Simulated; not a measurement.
# BSiH₃ (triplet): correlated methods under varied settings at distance B1–H4 along a hydrogen transfer = 1.478 Å

What do other methods and options give for BSiH₃ (triplet) at this geometry, and how long do they take?

Computed with an electronic-structure code, Gaussian basis. Level: the settings change from run to run.

12 further runs of the same task are left out: 4 for a known fault of the program, 6 that didn't finish, 2 set aside as unsound or not needed.

### 1 The system

The geometry derives from fragments relaxed apart (PBE0/def2-TZVP) and kept rigid, so it is no stationary point. A hydrogen atom is moved between rigid fragments.

5 atoms, charge 0, spin multiplicity 3.

Atoms are counted from 1 here; the program's logs count them from 0.

Bond lengths: B1–H2 1.193 Å, B1–H3 1.193 Å, H4–Si5 1.487 Å. Angles: H2–B1–H3 120.0°.

Geometry (Å):

| atom | x (Å) | y (Å) | z (Å) |
| --- | --- | --- | --- |
| B1 | -1.9933 | 0.0000 | 0.0000 |
| H2 | -2.5900 | 1.0336 | 0.0000 |
| H3 | -2.5900 | -1.0336 | 0.0000 |
| H4 | -0.5153 | 0.0000 | 0.0000 |
| Si5 | 0.9717 | 0.0000 | 0.0000 |

### 2 MRCISD+Q(relaxed)(4,4)/6-31G

The input, in.yaml:

```yaml
crystal:
  periodic: [false, false, false]
  atoms:
    - {symbol: B, position_ang: [-1.993313, 0.000000, 0.000000]}
    - {symbol: H, position_ang: [-2.590046, 1.033571, 0.000000]}
    - {symbol: H, position_ang: [-2.590046, -1.033571, 0.000000]}
    - {symbol: H, position_ang: [-0.515313, 0.000000, 0.000000]}
    - {symbol: Si, position_ang: [0.971687, 0.000000, 0.000000]}
basis:
  gaussian: {orbitals: 6-31G}
magnetization: {spin_polarized: false, initial_magnetization: 2}
correlation: {method: fic_mrcisd_q_relaxed, electrons: all, active_space: {window: {electrons: 4, orbitals: 4}}}
```

Launch:

```sh
> dft run in.yaml --threads 1 --pin off --events-out ev --progress --plain --max-ram 2393MiB
```

Log:

```text
Functional definition: HF
  name "HF"
  cite "Fock, Z. Phys. 61, 126 (1930) doi:10.1007/BF01340294"
  parent pbe
  exchange = exact_x
  correlation = 0
362 factors; integrals over basis functions are off by at most 2.6e-4 eV
mean field evaluation 1: about -8574.5630 eV, gradient 1.2e1 eV
mean field evaluation 2: about -8574.5596 eV, gradient 1.2e1 eV
mean field evaluation 4: about -8575.5763 eV, gradient 1.6e0 eV
mean field evaluation 8: about -8575.6075 eV, gradient 5.7e-4 eV
mean field evaluation 16: about -8574.1902 eV, gradient 1.3e-5 eV
mean field evaluation 32: about -8575.0082 eV, gradient 2.7e0 eV
mean field -8575.60749794 eV, -315.1477627938 hartree, gradient 1.9e-6 eV, S^2 2.000000; 5 other end points of the search recorded, 0 dependent functions left out
reference -8575.60749794 eV, -315.1477627938 hartree; 12, 10 occupied and 16, 18 virtual orbitals, 362 factors
state -8576.03990213 eV, -315.1636533547 hartree
contracted CI cycle   1: correlation 0.00000000 eV, 0.0000000000 hartree, residual 1.21e1 eV
contracted CI cycle   2: correlation -2.40640399 eV, -0.0884337155 hartree, residual 2.86e0 eV
contracted CI cycle   3: correlation -2.55583264 eV, -0.0939251171 hartree, residual 1.10e0 eV
contracted CI cycle   4: correlation -2.59203406 eV, -0.0952554946 hartree, residual 6.47e-1 eV
contracted CI cycle   5: correlation -2.60260726 eV, -0.0956440526 hartree, residual 3.26e-1 eV
contracted CI cycle   6: correlation -2.60498561 eV, -0.0957314555 hartree, residual 1.28e-1 eV
contracted CI cycle   7: correlation -2.60541042 eV, -0.0957470670 hartree, residual 6.54e-2 eV
contracted CI cycle   8: correlation -2.60551591 eV, -0.0957509437 hartree, residual 3.00e-2 eV
contracted CI cycle   9: correlation -2.60553738 eV, -0.0957517326 hartree, residual 1.35e-2 eV
contracted CI cycle  10: correlation -2.60554251 eV, -0.0957519211 hartree, residual 7.45e-3 eV
contracted CI cycle  11: correlation -2.60554407 eV, -0.0957519784 hartree, residual 3.71e-3 eV
contracted CI cycle  12: correlation -2.60554441 eV, -0.0957519908 hartree, residual 1.62e-3 eV
state -8576.03990213 eV, -315.1636533547 hartree; corrected -8578.85899046 eV, -315.2672529399 hartree
Total energy: -8578.85899046 eV, -315.2672529399 hartree
```

Run time: 0.75 s. Hardware: 1 thread of AMD EPYC 9R45, shared host.

From the report: 10 determinants; active occupations 1.97, 1.00, 1.00, 0.03.

### 3 BCCD on UHF/STO-3G

in.yaml: that of step 2 with these lines changed.

```diff
@@ -9,4 +9,4 @@
 basis:
-  gaussian: {orbitals: 6-31G}
-magnetization: {spin_polarized: false, initial_magnetization: 2}
-correlation: {method: fic_mrcisd_q_relaxed, electrons: all, active_space: {window: {electrons: 4, orbitals: 4}}}
+  gaussian: {orbitals: STO-3G}
+magnetization: {spin_polarized: true, initial_magnetization: 2}
+correlation: {method: bccd, electrons: outside_noble_gas, diis_vectors: 1}
```

The command is unchanged.

Log:

```text
Functional definition: HF
  name "HF"
  cite "Fock, Z. Phys. 61, 126 (1930) doi:10.1007/BF01340294"
  parent pbe
  exchange = exact_x
  correlation = 0
196 factors; integrals over basis functions are off by at most 6.8e-5 eV
mean field evaluation 1: about -8473.6437 eV, gradient 1.1e1 eV
mean field evaluation 2: about -8473.6496 eV, gradient 1.0e1 eV
mean field evaluation 4: about -8474.9640 eV, gradient 1.9e0 eV
mean field evaluation 8: about -8475.1722 eV, gradient 2.0e-1 eV
mean field evaluation 16: about -8475.1752 eV, gradient 1.3e-6 eV
mean field evaluation 32: about -8474.9673 eV, gradient 2.2e-5 eV
mean field evaluation 64: about -8475.0115 eV, gradient 4.3e-1 eV
mean field evaluation 96: about -8474.9072 eV, gradient 5.0e-2 eV
mean field evaluation 128: about -8474.8960 eV, gradient 7.3e-5 eV
mean field evaluation 160: about -8474.8951 eV, gradient 2.0e0 eV
mean field evaluation 192: about -8472.7109 eV, gradient 1.5e0 eV
mean field evaluation 224: about -8474.7092 eV, gradient 3.1e0 eV
mean field evaluation 256: about -8474.8102 eV, gradient 2.0e0 eV
mean field evaluation 288: about -8475.1751 eV, gradient 4.7e-2 eV
mean field evaluation 320: about -8475.0147 eV, gradient 2.3e-4 eV
mean field evaluation 352: about -8475.0147 eV, gradient 7.9e-3 eV
mean field evaluation 384: about -8470.3633 eV, gradient 6.9e-1 eV
mean field evaluation 416: about -8474.9673 eV, gradient 6.3e-4 eV
mean field evaluation 448: about -8475.0140 eV, gradient 2.1e-1 eV
mean field evaluation 480: about -8474.8980 eV, gradient 3.0e-1 eV
mean field -8475.17517631 eV, -311.4569430492 hartree, gradient 1.3e-6 eV, S^2 2.041647; 19 other end points of the search recorded, 0 dependent functions left out
determinant -8475.17517631 eV, -311.4569430492 hartree, with singles and doubles -8477.41197419 eV, -311.5391438553 hartree
determinant -8475.01466765 eV, -311.4510444649 hartree, with singles and doubles -8477.27504225 eV, -311.5341116992 hartree
determinant -8474.96734339 eV, -311.4493053304 hartree, with singles and doubles -8477.06959886 eV, -311.5265617941 hartree
determinant -8474.89611716 eV, -311.4466878147 hartree, with singles and doubles -8476.91307449 eV, -311.5208096294 hartree
determinant -8474.89599169 eV, -311.4466832037 hartree, with singles and doubles -8476.90678629 eV, -311.5205785424 hartree
determinant -8474.88696701 eV, -311.4463515529 hartree, with singles and doubles -8477.04404901 eV, -311.5256228543 hartree
determinant -8474.85784314 eV, -311.4452812705 hartree, with singles and doubles -8476.85793209 eV, -311.5187831836 hartree
determinant -8474.46653315 eV, -311.4309008934 hartree, with singles and doubles -8477.35092275 eV, -311.5369002562 hartree
determinant -8472.75191283 eV, -311.3678897590 hartree, with singles and doubles -8474.43462150 eV, -311.4297281620 hartree
determinant -8475.17517631 eV, -311.4569430492 hartree, with singles and doubles -8477.44010927 eV, -311.5401778004 hartree
determinant -8475.01466765 eV, -311.4510444649 hartree, with singles and doubles -8477.35283908 eV, -311.5369706801 hartree
determinant -8474.96734339 eV, -311.4493053304 hartree, with singles and doubles -8477.07007535 eV, -311.5265793048 hartree
determinant -8474.89611716 eV, -311.4466878147 hartree, with singles and doubles -8476.90636953 eV, -311.5205632266 hartree
determinant -8474.89599169 eV, -311.4466832037 hartree, with singles and doubles -8476.90649791 eV, -311.5205679444 hartree
determinant -8474.88696701 eV, -311.4463515529 hartree, with singles and doubles -8476.90336086 eV, -311.5204526601 hartree
determinant -8474.46653315 eV, -311.4309008934 hartree, with singles and doubles -8477.37775147 eV, -311.5378861937 hartree
6 core orbitals not correlated: weight in the atoms' cores, before any rotation towards them, 1.000 or more for the frozen orbitals, at most 0.000 for the correlated occupied ones
reference -8475.17517631 eV, -311.4569430492 hartree; 6, 4 occupied and 5, 7 virtual orbitals, 196 factors
second order -1.44804927 eV of doubles, -0.00000000 eV of singles
cycle   1  -2.25646163 eV  change    8.5e-3 eV  update   6.1e-2
cycle   2  -2.22046979 eV  change    3.6e-2 eV  update   1.9e-2
cycle   3  -2.19991817 eV  change    2.1e-2 eV  update   9.9e-3
cycle   4  -2.19700684 eV  change    2.9e-3 eV  update   7.4e-3
cycle   5  -2.19580024 eV  change    1.2e-3 eV  update   6.8e-3
cycle   6  -2.19781705 eV  change   -2.0e-3 eV  update   6.4e-3
cycle   7  -2.19600576 eV  change    1.8e-3 eV  update   6.2e-3
cycle   8  -2.19773984 eV  change   -1.7e-3 eV  update   5.8e-3
cycle   9  -2.19436230 eV  change    3.4e-3 eV  update   5.5e-3
cycle  10  -2.19540549 eV  change   -1.0e-3 eV  update   5.0e-3
cycle  11  -2.19230808 eV  change    3.1e-3 eV  update   4.7e-3
cycle  12  -2.19338705 eV  change   -1.1e-3 eV  update   4.2e-3
cycle  13  -2.19080314 eV  change    2.6e-3 eV  update   3.9e-3
cycle  14  -2.19163004 eV  change   -8.3e-4 eV  update   3.5e-3
cycle  15  -2.18982966 eV  change    1.8e-3 eV  update   3.3e-3
cycle  16  -2.19057502 eV  change   -7.5e-4 eV  update   3.0e-3
cycle  17  -2.18927136 eV  change    1.3e-3 eV  update   2.9e-3
cycle  18  -2.18997197 eV  change   -7.0e-4 eV  update   2.7e-3
cycle  19  -2.18880443 eV  change    1.2e-3 eV  update   2.6e-3
cycle  20  -2.18948359 eV  change   -6.8e-4 eV  update   2.4e-3
cycle  21  -2.18834202 eV  change    1.1e-3 eV  update   2.2e-3
cycle  22  -2.18891730 eV  change   -5.8e-4 eV  update   2.1e-3
cycle  23  -2.18792057 eV  change    1.0e-3 eV  update   1.9e-3
cycle  24  -2.18838733 eV  change   -4.7e-4 eV  update   1.8e-3
cycle  25  -2.18758592 eV  change    8.0e-4 eV  update   1.7e-3
cycle  26  -2.18798846 eV  change   -4.0e-4 eV  update   1.6e-3
cycle  27  -2.18729579 eV  change    6.9e-4 eV  update   1.5e-3
cycle  28  -2.18766297 eV  change   -3.7e-4 eV  update   1.4e-3
cycle  29  -2.18702767 eV  change    6.4e-4 eV  update   1.3e-3
cycle  30  -2.18735501 eV  change   -3.3e-4 eV  update   1.3e-3
cycle  31  -2.18679773 eV  change    5.6e-4 eV  update   1.2e-3
cycle  32  -2.18707604 eV  change   -2.8e-4 eV  update   1.1e-3
cycle  33  -2.18660057 eV  change    4.8e-4 eV  update   1.1e-3
cycle  34  -2.18684033 eV  change   -2.4e-4 eV  update   9.9e-4
cycle  35  -2.18641751 eV  change    4.2e-4 eV  update   9.4e-4
cycle  36  -2.18663185 eV  change   -2.1e-4 eV  update   8.9e-4
cycle  37  -2.18624938 eV  change    3.8e-4 eV  update   8.4e-4
cycle  38  -2.18643953 eV  change   -1.9e-4 eV  update   7.9e-4
cycle  39  -2.18610562 eV  change    3.3e-4 eV  update   7.4e-4
cycle  40  -2.18626838 eV  change   -1.6e-4 eV  update   7.0e-4
cycle  41  -2.18597823 eV  change    2.9e-4 eV  update   6.7e-4
cycle  42  -2.18612020 eV  change   -1.4e-4 eV  update   6.3e-4
cycle  43  -2.18585860 eV  change    2.6e-4 eV  update   6.0e-4
cycle  44  -2.18598484 eV  change   -1.3e-4 eV  update   5.6e-4
cycle  45  -2.18575130 eV  change    2.3e-4 eV  update   5.3e-4
cycle  46  -2.18586254 eV  change   -1.1e-4 eV  update   5.0e-4
cycle  47  -2.18565856 eV  change    2.0e-4 eV  update   4.8e-4
cycle  48  -2.18575404 eV  change   -9.5e-5 eV  update   4.5e-4
cycle  49  -2.18557485 eV  change    1.8e-4 eV  update   4.3e-4
cycle  50  -2.18565821 eV  change   -8.3e-5 eV  update   4.1e-4
cycle  51  -2.18550257 eV  change    1.6e-4 eV  update   3.9e-4
cycle  52  -2.18557223 eV  change   -7.0e-5 eV  update   3.7e-4
cycle  53  -2.18545391 eV  change    1.2e-4 eV  update   3.5e-4
cycle  54  -2.18550031 eV  change   -4.6e-5 eV  update   3.4e-4
cycle  55  -2.18543596 eV  change    6.4e-5 eV  update   3.2e-4
cycle  56  -2.18545036 eV  change   -1.4e-5 eV  update   3.2e-4
cycle  57  -2.18541808 eV  change    3.2e-5 eV  update   3.1e-4
cycle  58  -2.18541494 eV  change    3.1e-6 eV  update   3.0e-4
cycle  59  -2.18539222 eV  change    2.3e-5 eV  update   2.9e-4
cycle  60  -2.18538413 eV  change    8.1e-6 eV  update   2.9e-4
cycle  61  -2.18536909 eV  change    1.5e-5 eV  update   2.8e-4
cycle  62  -2.18535760 eV  change    1.1e-5 eV  update   2.8e-4
cycle  63  -2.18534296 eV  change    1.5e-5 eV  update   2.7e-4
cycle  64  -2.18533126 eV  change    1.2e-5 eV  update   2.6e-4
cycle  65  -2.18531939 eV  change    1.2e-5 eV  update   2.6e-4
cycle  66  -2.18530791 eV  change    1.1e-5 eV  update   2.5e-4
cycle  67  -2.18529542 eV  change    1.2e-5 eV  update   2.5e-4
cycle  68  -2.18528376 eV  change    1.2e-5 eV  update   2.4e-4
cycle  69  -2.18527340 eV  change    1.0e-5 eV  update   2.3e-4
cycle  70  -2.18526306 eV  change    1.0e-5 eV  update   2.3e-4
cycle  71  -2.18525234 eV  change    1.1e-5 eV  update   2.2e-4
cycle  72  -2.18524139 eV  change    1.1e-5 eV  update   2.2e-4
cycle  73  -2.18523131 eV  change    1.0e-5 eV  update   2.1e-4
cycle  74  -2.18522180 eV  change    9.5e-6 eV  update   2.1e-4
cycle  75  -2.18521250 eV  change    9.3e-6 eV  update   2.0e-4
cycle  76  -2.18520267 eV  change    9.8e-6 eV  update   2.0e-4
cycle  77  -2.18519284 eV  change    9.8e-6 eV  update   2.0e-4
cycle  78  -2.18518403 eV  change    8.8e-6 eV  update   1.9e-4
cycle  79  -2.18517559 eV  change    8.4e-6 eV  update   1.9e-4
cycle  80  -2.18516713 eV  change    8.5e-6 eV  update   1.8e-4
cycle  81  -2.18515767 eV  change    9.5e-6 eV  update   1.8e-4
cycle  82  -2.18514936 eV  change    8.3e-6 eV  update   1.7e-4
cycle  83  -2.18514181 eV  change    7.5e-6 eV  update   1.7e-4
cycle  84  -2.18513434 eV  change    7.5e-6 eV  update   1.7e-4
cycle  85  -2.18512591 eV  change    8.4e-6 eV  update   1.6e-4
cycle  86  -2.18511810 eV  change    7.8e-6 eV  update   1.6e-4
cycle  87  -2.18511098 eV  change    7.1e-6 eV  update   1.6e-4
cycle  88  -2.18510417 eV  change    6.8e-6 eV  update   1.5e-4
cycle  89  -2.18509701 eV  change    7.2e-6 eV  update   1.5e-4
cycle  90  -2.18508975 eV  change    7.3e-6 eV  update   1.5e-4
cycle  91  -2.18508240 eV  change    7.4e-6 eV  update   1.4e-4
cycle  92  -2.18507640 eV  change    6.0e-6 eV  update   1.4e-4
cycle  93  -2.18507000 eV  change    6.4e-6 eV  update   1.4e-4
cycle  94  -2.18506407 eV  change    5.9e-6 eV  update   1.3e-4
cycle  95  -2.18505682 eV  change    7.2e-6 eV  update   1.3e-4
cycle  96  -2.18505035 eV  change    6.5e-6 eV  update   1.3e-4
cycle  97  -2.18504536 eV  change    5.0e-6 eV  update   1.2e-4
cycle  98  -2.18503987 eV  change    5.5e-6 eV  update   1.2e-4
cycle  99  -2.18503426 eV  change    5.6e-6 eV  update   1.2e-4
cycle 100  -2.18502736 eV  change    6.9e-6 eV  update   1.2e-4
cycle 101  -2.18502153 eV  change    5.8e-6 eV  update   1.1e-4
cycle 102  -2.18501703 eV  change    4.5e-6 eV  update   1.1e-4
cycle 103  -2.18501242 eV  change    4.6e-6 eV  update   1.1e-4
cycle 104  -2.18500667 eV  change    5.8e-6 eV  update   1.1e-4
cycle 105  -2.18500124 eV  change    5.4e-6 eV  update   1.0e-4
cycle 106  -2.18499634 eV  change    4.9e-6 eV  update   1.0e-4
cycle 107  -2.18499208 eV  change    4.3e-6 eV  update   9.8e-5
cycle 108  -2.18498754 eV  change    4.5e-6 eV  update   9.6e-5
cycle 109  -2.18498222 eV  change    5.3e-6 eV  update   9.4e-5
cycle 110  -2.18497799 eV  change    4.2e-6 eV  update   9.2e-5
cycle 111  -2.18497382 eV  change    4.2e-6 eV  update   8.9e-5
cycle 112  -2.18497002 eV  change    3.8e-6 eV  update   8.7e-5
cycle 113  -2.18496568 eV  change    4.3e-6 eV  update   8.6e-5
cycle 114  -2.18496067 eV  change    5.0e-6 eV  update   8.4e-5
cycle 115  -2.18495640 eV  change    4.3e-6 eV  update   8.2e-5
cycle 116  -2.18495295 eV  change    3.4e-6 eV  update   8.0e-5
cycle 117  -2.18494917 eV  change    3.8e-6 eV  update   7.8e-5
cycle 118  -2.18494534 eV  change    3.8e-6 eV  update   7.6e-5
cycle 119  -2.18494142 eV  change    3.9e-6 eV  update   7.5e-5
cycle 120  -2.18493837 eV  change    3.1e-6 eV  update   7.3e-5
cycle 121  -2.18493482 eV  change    3.5e-6 eV  update   7.1e-5
cycle 122  -2.18493143 eV  change    3.4e-6 eV  update   7.0e-5
cycle 123  -2.18492787 eV  change    3.6e-6 eV  update   6.8e-5
cycle 124  -2.18492437 eV  change    3.5e-6 eV  update   6.7e-5
cycle 125  -2.18492116 eV  change    3.2e-6 eV  update   6.5e-5
cycle 126  -2.18491843 eV  change    2.7e-6 eV  update   6.4e-5
cycle 127  -2.18491595 eV  change    2.5e-6 eV  update   6.2e-5
cycle 128  -2.18491193 eV  change    4.0e-6 eV  update   6.1e-5
cycle 129  -2.18490867 eV  change    3.3e-6 eV  update   5.9e-5
cycle 130  -2.18490632 eV  change    2.4e-6 eV  update   5.8e-5
cycle 131  -2.18490407 eV  change    2.2e-6 eV  update   5.7e-5
cycle 132  -2.18490152 eV  change    2.6e-6 eV  update   5.5e-5
cycle 133  -2.18489792 eV  change    3.6e-6 eV  update   5.4e-5
cycle 134  -2.18489499 eV  change    2.9e-6 eV  update   5.3e-5
cycle 135  -2.18489302 eV  change    2.0e-6 eV  update   5.1e-5
cycle 136  -2.18489097 eV  change    2.0e-6 eV  update   5.0e-5
cycle 137  -2.18488787 eV  change    3.1e-6 eV  update   4.9e-5
cycle 138  -2.18488485 eV  change    3.0e-6 eV  update   4.8e-5
cycle 139  -2.18488244 eV  change    2.4e-6 eV  update   4.7e-5
cycle 140  -2.18488065 eV  change    1.8e-6 eV  update   4.6e-5
cycle 141  -2.18487889 eV  change    1.8e-6 eV  update   4.5e-5
cycle 142  -2.18487575 eV  change    3.1e-6 eV  update   4.4e-5
cycle 143  -2.18487289 eV  change    2.9e-6 eV  update   4.3e-5
cycle 144  -2.18487101 eV  change    1.9e-6 eV  update   4.1e-5
cycle 145  -2.18486989 eV  change    1.1e-6 eV  update   4.0e-5
cycle 146  -2.18486785 eV  change    2.0e-6 eV  update   4.0e-5
cycle 147  -2.18486435 eV  change    3.5e-6 eV  update   3.9e-5
cycle 148  -2.18486196 eV  change    2.4e-6 eV  update   3.7e-5
cycle 149  -2.18486093 eV  change    1.0e-6 eV  update   3.6e-5
cycle 150  -2.18485973 eV  change    1.2e-6 eV  update   3.6e-5
cycle 151  -2.18485725 eV  change    2.5e-6 eV  update   3.5e-5
cycle 152  -2.18485425 eV  change    3.0e-6 eV  update   3.4e-5
cycle 153  -2.18485282 eV  change    1.4e-6 eV  update   3.3e-5
cycle 154  -2.18485138 eV  change    1.4e-6 eV  update   3.2e-5
cycle 155  -2.18485046 eV  change    9.2e-7 eV  update   3.1e-5
cycle 156  -2.18484612 eV  change    4.3e-6 eV  update   3.1e-5
cycle 157  -2.18484447 eV  change    1.6e-6 eV  update   3.0e-5
cycle 158  -2.18484403 eV  change    4.5e-7 eV  update   2.9e-5
cycle 159  -2.18484277 eV  change    1.3e-6 eV  update   2.8e-5
cycle 160  -2.18484124 eV  change    1.5e-6 eV  update   2.7e-5
cycle 161  -2.18483774 eV  change    3.5e-6 eV  update   2.6e-5
cycle 162  -2.18483742 eV  change    3.2e-7 eV  update   2.5e-5
cycle 163  -2.18483636 eV  change    1.1e-6 eV  update   2.5e-5
cycle 164  -2.18483540 eV  change    9.6e-7 eV  update   2.4e-5
cycle 165  -2.18483175 eV  change    3.7e-6 eV  update   2.4e-5
cycle 166  -2.18483113 eV  change    6.2e-7 eV  update   2.3e-5
cycle 167  -2.18483032 eV  change    8.1e-7 eV  update   2.2e-5
cycle 168  -2.18482954 eV  change    7.8e-7 eV  update   2.2e-5
cycle 169  -2.18482770 eV  change    1.8e-6 eV  update   2.1e-5
cycle 170  -2.18482450 eV  change    3.2e-6 eV  update   2.0e-5
cycle 171  -2.18482435 eV  change    1.5e-7 eV  update   1.9e-5
cycle 172  -2.18482326 eV  change    1.1e-6 eV  update   1.9e-5
cycle 173  -2.18482267 eV  change    5.9e-7 eV  update   1.8e-5
cycle 174  -2.18481969 eV  change    3.0e-6 eV  update   1.8e-5
cycle 175  -2.18481888 eV  change    8.1e-7 eV  update   1.7e-5
cycle 176  -2.18481773 eV  change    1.2e-6 eV  update   1.6e-5
cycle 177  -2.18481760 eV  change    1.2e-7 eV  update   1.6e-5
cycle 178  -2.18481642 eV  change    1.2e-6 eV  update   1.6e-5
cycle 179  -2.18481352 eV  change    2.9e-6 eV  update   1.5e-5
cycle 180  -2.18481170 eV  change    1.8e-6 eV  update   1.4e-5
cycle 181  -2.18481152 eV  change    1.8e-7 eV  update   1.3e-5
cycle 182  -2.18481140 eV  change    1.2e-7 eV  update   1.3e-5
cycle 183  -2.18480893 eV  change    2.5e-6 eV  update   1.3e-5
cycle 184  -2.18480668 eV  change    2.2e-6 eV  update   1.2e-5
cycle 185  -2.18480707 eV  change   -3.9e-7 eV  update   1.1e-5
cycle 186  -2.18480668 eV  change    3.9e-7 eV  update   1.1e-5
cycle 187  -2.18480551 eV  change    1.2e-6 eV  update   1.1e-5
cycle 188  -2.18480208 eV  change    3.4e-6 eV  update   1.0e-5
cycle 189  -2.18480102 eV  change    1.1e-6 eV  update   9.3e-6
cycle 190  -2.18480129 eV  change   -2.7e-7 eV  update   8.7e-6
cycle 191  -2.18480104 eV  change    2.5e-7 eV  update   8.4e-6
cycle 192  -2.18479951 eV  change    1.5e-6 eV  update   8.2e-6
cycle 193  -2.18479685 eV  change    2.7e-6 eV  update   7.6e-6
cycle 194  -2.18479699 eV  change   -1.4e-7 eV  update   6.8e-6
cycle 195  -2.18479686 eV  change    1.3e-7 eV  update   6.6e-6
cycle 196  -2.18479628 eV  change    5.8e-7 eV  update   6.3e-6
cycle 197  -2.18479351 eV  change    2.8e-6 eV  update   6.1e-6
cycle 198  -2.18479218 eV  change    1.3e-6 eV  update   5.3e-6
cycle 199  -2.18479283 eV  change   -6.5e-7 eV  update   4.9e-6
cycle 200  -2.18479241 eV  change    4.2e-7 eV  update   4.7e-6
cycle 201  -2.18479117 eV  change    1.2e-6 eV  update   4.6e-6
cycle 202  -2.18478941 eV  change    1.8e-6 eV  update   4.1e-6
cycle 203  -2.18478903 eV  change    3.8e-7 eV  update   3.4e-6
cycle 204  -2.18478922 eV  change   -1.9e-7 eV  update   3.2e-6
cycle 205  -2.18478834 eV  change    8.9e-7 eV  update   2.9e-6
cycle 206  -2.18478843 eV  change   -9.6e-8 eV  update   2.9e-6
cycle 207  -2.18478861 eV  change   -1.8e-7 eV  update   2.9e-6
cycle 208  -2.18478881 eV  change   -1.9e-7 eV  update   2.9e-6
cycle 209  -2.18478548 eV  change    3.3e-6 eV  update   2.8e-6
cycle 210  -2.18478594 eV  change   -4.6e-7 eV  update   2.4e-6
WARN: the results are in doubt because among natural orbitals full CI differs from the method by -0.108 eV
Total energy: -8477.35996224 eV, -311.5372324515 hartree
In doubt: among natural orbitals full CI differs from the method by -0.108 eV
```

Run time: 0.75 s. Hardware: 1 thread of AMD EPYC 9R45, shared host.

From the report: ⟨S²⟩ of the determinant 2.042 (pure triplet: 2.00); correlation -2.1848 eV; largest double amplitude 0.17. The program marks this result as in doubt; its last lines say why.

[end of part 1 of 2]
